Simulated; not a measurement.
# CH5FN2O: single points with varied inputs, part 2 of 2

Gaussian basis; the settings change from run to run. The steps go on from the part before.

### 6 PBE0-DH/cc-pVTZ-DK

Set apart from the defaults: multiplicity 3, the search for lower states set to full.

Input file in.yaml:

```yaml
crystal:
  periodic: [false, false, false]
  atoms:
    - {symbol: N, position_ang: [-0.867144, -0.791374, -0.599530]}
    - {symbol: C, position_ang: [-0.062185, 0.291198, -0.142526]}
    - {symbol: N, position_ang: [0.258744, 0.079604, 1.219941]}
    - {symbol: O, position_ang: [1.106209, 0.548806, -0.862007]}
    - {symbol: F, position_ang: [-0.809027, 1.430363, -0.355652]}
    - {symbol: H, position_ang: [-1.096576, -0.654949, -1.575386]}
    - {symbol: H, position_ang: [-0.371283, -1.665823, -0.491740]}
    - {symbol: H, position_ang: [-0.578586, -0.111839, 1.753246]}
    - {symbol: H, position_ang: [0.731719, 0.890048, 1.597592]}
    - {symbol: H, position_ang: [1.771228, -0.067133, -0.540937]}
basis:
  gaussian: {orbitals: cc-pVTZ-DK}
magnetization: {spin_polarized: true, initial_magnetization: 2}
hamiltonian: {xc: {name: PBE0-DH}}
scf: {lower_state_search: full}
```

Launch:

```sh
dft run in.yaml --threads 4 --pin off --events-out ev --progress --plain --max-ram 10444MiB
```

Output:

```text
Functional definition: PBE0-DH
  name "PBE0-DH"
  cite "Brémond & Adamo, J. Chem. Phys. 135, 024106 (2011) doi:10.1063/1.3604569"
  cite "Perdew, Burke & Ernzerhof, Phys. Rev. Lett. 77, 3865 (1996) doi:10.1103/PhysRevLett.77.3865"
  parameter a = 1/2
  parameter c = 1/8
  exchange = (1 - a)*pbe_x + a*exact_x
  correlation = (1 - c)*pbe_c + c*(mp2_os + mp2_ss)
1307 factors; integrals over basis functions are off by at most 1.1e-3 eV
mean field evaluation 1: about -8845.9028 eV, gradient 3.7e1 eV
mean field evaluation 2: about -8846.0495 eV, gradient 3.7e1 eV
mean field evaluation 4: about -8850.6951 eV, gradient 7.6e0 eV
mean field evaluation 8: about -8851.2169 eV, gradient 8.7e-1 eV
mean field evaluation 16: about -8851.2647 eV, gradient 3.9e-2 eV
mean field evaluation 32: about -8851.2647 eV, gradient 1.1e-5 eV
mean field evaluation 64: about -8851.2621 eV, gradient 1.9e-1 eV
mean field evaluation 96: about -8851.2636 eV, gradient 1.0e-1 eV
mean field evaluation 128: about -8851.2639 eV, gradient 1.2e-1 eV
mean field evaluation 160: about -8851.2529 eV, gradient 8.2e-1 eV
mean field evaluation 192: about -8851.2568 eV, gradient 6.9e-1 eV
mean field evaluation 224: about -8851.2557 eV, gradient 8.8e-1 eV
mean field evaluation 256: about -8850.4169 eV, gradient 3.0e0 eV
mean field evaluation 288: about -8850.8685 eV, gradient 1.0e-2 eV
mean field -8851.26471410 eV, -325.2779786403 hartree, gradient 6.9e-6 eV, S^2 2.007047; 10 other end points of the search recorded, 0 dependent functions left out
5 core orbitals not correlated: weight in the atoms' cores, before any rotation towards them, 1.000 or more for the frozen orbitals, at most 0.000 for the correlated occupied ones
reference -8851.26473404 eV, -325.2779793732 hartree; 17, 15 occupied and 198, 200 virtual orbitals, 1307 factors
second order -34.95808773 eV of doubles, -0.00000000 eV of singles
Total energy: -8855.63449501 eV, -325.4385651268 hartree
Relativity: scalar
```

Wall time 35 s (4 threads of Arm Neoverse V1, shared host); peak memory 0.69 GiB.

⟨S²⟩ 2.007.

### 7 B3LYP5/pcseg-2

This run has atoms shaken by 0.03 Å, high accuracy.

Input file in.yaml:

```yaml
crystal:
  periodic: [false, false, false]
  atoms:
    - {symbol: N, position_ang: [-0.872398, -0.793560, -0.593809]}
    - {symbol: C, position_ang: [-0.095372, 0.290171, -0.169071]}
    - {symbol: N, position_ang: [0.199453, 0.053543, 1.172345]}
    - {symbol: O, position_ang: [1.111945, 0.517538, -0.863467]}
    - {symbol: F, position_ang: [-0.800546, 1.428378, -0.358533]}
    - {symbol: H, position_ang: [-1.132634, -0.684460, -1.600742]}
    - {symbol: H, position_ang: [-0.361787, -1.624931, -0.513882]}
    - {symbol: H, position_ang: [-0.589677, -0.168178, 1.757091]}
    - {symbol: H, position_ang: [0.728914, 0.835292, 1.627889]}
    - {symbol: H, position_ang: [1.756249, -0.094373, -0.514327]}
basis:
  gaussian: {orbitals: pcseg-2}
hamiltonian: {xc: {name: B3LYP5}}
accuracy: high
output: {forces: true}
```

Launched as before.

Output:

```text
Functional definition: B3LYP5
  name "B3LYP5"
  cite "Stephens, Devlin, Chabalowski & Frisch, J. Phys. Chem. 98, 11623 (1994) doi:10.1021/j100096a001"
  cite "Becke, Phys. Rev. A 38, 3098 (1988) doi:10.1103/PhysRevA.38.3098"
  cite "Lee, Yang & Parr, Phys. Rev. B 37, 785 (1988) doi:10.1103/PhysRevB.37.785"
  cite "Vosko, Wilk & Nusair, Can. J. Phys. 58, 1200 (1980) doi:10.1139/p80-159"
  parameter a0 = 0.2
  parameter ax = 0.72
  parameter ac = 0.81
  exchange = (1 - a0 - ax)*slater_x + ax*b88_x + a0*exact_x
  correlation = (1 - ac)*vwn5_c + ac*lyp_c
4099 factors; integrals over basis functions are off by at most 3.6e-9 eV
mean field evaluation 1: about -8849.2952 eV, gradient 8.7e1 eV
mean field evaluation 2: about -8835.5261 eV, gradient 1.2e2 eV
mean field evaluation 4: about -8862.0557 eV, gradient 6.4e0 eV
mean field evaluation 8: about -8862.2926 eV, gradient 5.3e-1 eV
mean field evaluation 16: about -8862.2931 eV, gradient 2.3e-4 eV
mean field -8862.29308756 eV, -325.6832638897 hartree, gradient 3.8e-8 eV, S^2 0.000000; 0 other end points of the search recorded, 0 dependent functions left out
the calculation of the forces begins
reference -8862.29312831 eV, -325.6832653875 hartree; 21, 21 occupied and 199, 199 virtual orbitals, 4099 factors
Total energy: -8862.29312831 eV, -325.6832653875 hartree
Atom 0 at    -0.872398    -0.793560    -0.593809 Å, force    -1.865624     0.572388    -2.414888 eV/Å
Atom 1 at    -0.095372     0.290171    -0.169071 Å, force     0.886439    -0.215373     0.448661 eV/Å
Atom 2 at     0.199453     0.053543     1.172345 Å, force     1.575748     1.027267     2.341464 eV/Å
Atom 3 at     1.111945     0.517538    -0.863467 Å, force    -0.186762     0.390454    -0.383620 eV/Å
Atom 4 at    -0.800546     1.428378    -0.358533 Å, force    -0.685692     0.975249    -0.523080 eV/Å
Atom 5 at    -1.132634    -0.684460    -1.600742 Å, force     0.232446    -0.055461     1.236575 eV/Å
Atom 6 at    -0.361787    -1.624931    -0.513882 Å, force     0.740773    -1.374827     0.238820 eV/Å
Atom 7 at    -0.589677    -0.168178     1.757091 Å, force    -0.278339    -0.078532    -0.228182 eV/Å
Atom 8 at     0.728914     0.835292     1.627889 Å, force    -0.664814    -1.017430    -0.825632 eV/Å
Atom 9 at     1.756249    -0.094373    -0.514327 Å, force     0.245824    -0.223734     0.109880 eV/Å
Dipole moment:     0.195490    -0.405880     0.219132 e Å
```

Wall time 16 s (4 threads of Arm Neoverse V1, shared host); peak memory 1.5 GiB.

Largest force 3.105 eV/Å, dipole 2.41 D.

### 8 MP2/6-31G*

Set apart from the defaults: atoms shaken by 0.03 Å, correlated electrons set to all, high accuracy.

Input file in.yaml:

```yaml
crystal:
  periodic: [false, false, false]
  atoms:
    - {symbol: N, position_ang: [-0.826266, -0.766020, -0.634133]}
    - {symbol: C, position_ang: [-0.064318, 0.255676, -0.154507]}
    - {symbol: N, position_ang: [0.255040, 0.073137, 1.187590]}
    - {symbol: O, position_ang: [1.100320, 0.592674, -0.854588]}
    - {symbol: F, position_ang: [-0.795517, 1.442657, -0.326149]}
    - {symbol: H, position_ang: [-1.098916, -0.656789, -1.522059]}
    - {symbol: H, position_ang: [-0.380259, -1.643680, -0.490469]}
    - {symbol: H, position_ang: [-0.592641, -0.046641, 1.710038]}
    - {symbol: H, position_ang: [0.683454, 0.851364, 1.566261]}
    - {symbol: H, position_ang: [1.820807, -0.066040, -0.537844]}
basis:
  gaussian: {orbitals: "6-31G*"}
hamiltonian: {xc: {name: HF}}
correlation: {method: mp2, electrons: all}
accuracy: high
output: {forces: true}
```

The command is unchanged.

Output:

```text
Functional definition: HF
  name "HF"
  cite "Fock, Z. Phys. 61, 126 (1930) doi:10.1007/BF01340294"
  parent pbe
  exchange = exact_x
  correlation = 0
1994 factors; integrals over basis functions are off by at most 2.9e-9 eV
mean field evaluation 1: about -8811.0913 eV, gradient 4.7e1 eV
mean field evaluation 2: about -8811.0952 eV, gradient 4.7e1 eV
mean field evaluation 4: about -8815.4520 eV, gradient 3.6e0 eV
mean field evaluation 8: about -8815.4918 eV, gradient 2.4e-4 eV
mean field -8815.49184228 eV, -323.9633498487 hartree, gradient 1.4e-8 eV, S^2 0.000000; 0 other end points of the search recorded, 0 dependent functions left out
reference -8815.49184228 eV, -323.9633498487 hartree; 21, 21 occupied and 64, 64 virtual orbitals, 1994 factors
second order -22.31985183 eV of doubles, -0.00000000 eV of singles
the calculation of the forces begins
Total energy: -8837.81169411 eV, -324.7835892745 hartree
Atom 0 at    -0.826266    -0.766020    -0.634133 Å, force    -0.334605    -1.725051     3.773291 eV/Å
Atom 1 at    -0.064318     0.255676    -0.154507 Å, force     0.906596     2.986691     0.117712 eV/Å
Atom 2 at     0.255040     0.073137     1.187590 Å, force    -0.763043    -2.643663     0.233041 eV/Å
Atom 3 at     1.100320     0.592674    -0.854588 Å, force     2.239745    -1.539584     0.241367 eV/Å
Atom 4 at    -0.795517     1.442657    -0.326149 Å, force    -0.449507    -0.115541    -0.246126 eV/Å
Atom 5 at    -1.098916    -0.656789    -1.522059 Å, force    -1.230500     0.685768    -4.432738 eV/Å
Atom 6 at    -0.380259    -1.643680    -0.490469 Å, force     0.317986    -0.843474     0.077755 eV/Å
Atom 7 at    -0.592641    -0.046641     1.710038 Å, force    -0.612284    -0.410785     0.308854 eV/Å
Atom 8 at     0.683454     0.851364     1.566261 Å, force     1.471857     2.243920     0.629155 eV/Å
Atom 9 at     1.820807    -0.066040    -0.537844 Å, force    -1.546246     1.361720    -0.702311 eV/Å
Dipole moment:     0.183240    -0.457875     0.180346 e Å
```

Run time: 2.7 s. Hardware: 4 threads of Arm Neoverse V1, shared host.

Largest force 4.651 eV/Å, dipole 2.52 D.

### 9 SVWN5/def2-SVP

Input file in.yaml:

```yaml
crystal:
  periodic: [false, false, false]
  atoms:
    - {symbol: N, position_ang: [-0.867144, -0.791374, -0.599530]}
    - {symbol: C, position_ang: [-0.062185, 0.291198, -0.142526]}
    - {symbol: N, position_ang: [0.258744, 0.079604, 1.219941]}
    - {symbol: O, position_ang: [1.106209, 0.548806, -0.862007]}
    - {symbol: F, position_ang: [-0.809027, 1.430363, -0.355652]}
    - {symbol: H, position_ang: [-1.096576, -0.654949, -1.575386]}
    - {symbol: H, position_ang: [-0.371283, -1.665823, -0.491740]}
    - {symbol: H, position_ang: [-0.578586, -0.111839, 1.753246]}
    - {symbol: H, position_ang: [0.731719, 0.890048, 1.597592]}
    - {symbol: H, position_ang: [1.771228, -0.067133, -0.540937]}
basis:
  gaussian: {orbitals: def2-SVP}
hamiltonian: {xc: {name: SVWN5}}
```

The command is unchanged.

Output:

```text
Functional definition: SVWN5
  name "SVWN5"
  cite "Dirac, Proc. Camb. Phil. Soc. 26, 376 (1930) doi:10.1017/S0305004100016108"
  cite "Slater, Phys. Rev. 81, 385 (1951) doi:10.1103/PhysRev.81.385"
  cite "Vosko, Wilk & Nusair, Can. J. Phys. 58, 1200 (1980) doi:10.1139/p80-159"
  exchange = slater_x
  correlation = vwn5_c
1083 factors; their error is unknown
mean field evaluation 1: about -8778.2419 eV, gradient 8.1e1 eV
mean field evaluation 2: about -8759.8226 eV, gradient 1.2e2 eV
mean field evaluation 4: about -8790.4235 eV, gradient 6.3e0 eV
mean field evaluation 8: about -8790.4237 eV, gradient 3.1e-1 eV
mean field evaluation 16: about -8790.4238 eV, gradient 2.6e-5 eV
mean field -8790.42383470 eV, -323.0421175621 hartree, gradient 2.6e-5 eV, S^2 0.000000; 0 other end points of the search recorded, 0 dependent functions left out
reference -8790.42386199 eV, -323.0421185648 hartree; 21, 21 occupied and 74, 74 virtual orbitals, 1083 factors
Total energy: -8790.42386199 eV, -323.0421185648 hartree
```

It took 0.45 s on 4 threads of Arm Neoverse V1, shared host.

### 10 LC-wPBE/def2-SVP

This run has unrestricted orbitals, high accuracy.

in.yaml, as its differences from that of step 9:

```diff
@@ -15,2 +15,4 @@
   gaussian: {orbitals: def2-SVP}
-hamiltonian: {xc: {name: SVWN5}}
+magnetization: {spin_polarized: true, initial_magnetization: 0}
+hamiltonian: {xc: {name: LC-wPBE}}
+accuracy: high
```

The command is unchanged.

Output:

```text
Functional definition: LC-wPBE
  name "LC-wPBE"
  cite "Vydrov & Scuseria, J. Chem. Phys. 125, 234109 (2006) doi:10.1063/1.2409292"
  cite "Heyd & Scuseria, J. Chem. Phys. 120, 7274 (2004) doi:10.1063/1.1668634"
  cite "Ernzerhof & Perdew, J. Chem. Phys. 109, 3313 (1998) doi:10.1063/1.476928"
  cite "Perdew, Burke & Ernzerhof, Phys. Rev. Lett. 77, 3865 (1996) doi:10.1103/PhysRevLett.77.3865"
  parent pbe
  parameter omega = 0.4/bohr
  exchange = pbe_x_sr(omega) + exact_x_lr(omega)
  correlation = pbe_c
2310 factors; integrals over basis functions are off by at most 3.3e-9 eV
494 factors; integrals over basis functions are off by at most 2.2e-9 eV
mean field evaluation 1: about -8844.7207 eV, gradient 4.3e1 eV
mean field evaluation 2: about -8847.0361 eV, gradient 3.6e1 eV
mean field evaluation 4: about -8851.2951 eV, gradient 1.3e0 eV
mean field evaluation 8: about -8851.2976 eV, gradient 1.4e-2 eV
mean field evaluation 16: about -8851.2976 eV, gradient 1.4e-5 eV
mean field -8851.29759044 eV, -325.2791868238 hartree, gradient 4.1e-8 eV, S^2 0.000000; 0 other end points of the search recorded, 0 dependent functions left out
reference -8851.29759044 eV, -325.2791868238 hartree; 21, 21 occupied and 74, 74 virtual orbitals, 2310 factors
Total energy: -8851.29759044 eV, -325.2791868238 hartree
```

It took 3.9 s on 4 threads of Arm Neoverse V1, shared host.

⟨S²⟩ 0.000.

### 11 The runs in one table

| level | charge | multiplicity | geometry | functions | energy (eV) | time |
| --- | --- | --- | --- | --- | --- | --- |
| BHLYP/aug-cc-pVDZ | -1 | 2 | relaxed | 160 | -8859.438 | 12 s |
| PBE0-DH/ANO-RCC-VTZP | 0 | 1 | relaxed | 220 | -8863.575 | 22 s |
| PBE-QIDH/def2-TZVPP | -1 | 2 | relaxed | 225 | -8853.835 | 40 s |
| SVWN5/def2-mTZVPP | 0 | 1 | relaxed | 140 | -8800.837 | 0.7 s |
| PBE0-DH/cc-pVTZ-DK | 0 | 3 | relaxed | 220 | -8855.634 | 35 s |
| B3LYP5/pcseg-2 | 0 | 1 | shaken | 220 | -8862.293 | 16 s |
| MP2/6-31G* | 0 | 1 | shaken | 85 | -8837.812 | 2.7 s |
| SVWN5/def2-SVP | 0 | 1 | relaxed | 95 | -8790.424 | 0.45 s |
| LC-wPBE/def2-SVP | 0 | 1 | relaxed | 95 | -8851.298 | 3.9 s |

### 12 Results

The summary covers parts 1 to 2.

| quantity | value |
| --- | --- |
| runs | 9 |
| quickest | SVWN5/def2-SVP, 0.45 s |
| slowest | PBE-QIDH/def2-TZVPP, 40 s |
| spread of total energies, same state and geometry | 73.2 eV |
| dipole, same state and geometry | 2.38 to 2.44 D |

In words: PBE-QIDH/def2-TZVPP took 89 times as long as SVWN5/def2-SVP. The jobs differ in tasks and options as well as level. The totals spread over 73 eV; they can't be compared across methods or bases. At the PBE0-D4/def2-TZVP geometry and in the same state, the sound runs without point charges leave forces up to 0.74 eV/Å (SVWN5/def2-mTZVPP), against 4.7 eV/Å where the atoms were moved.
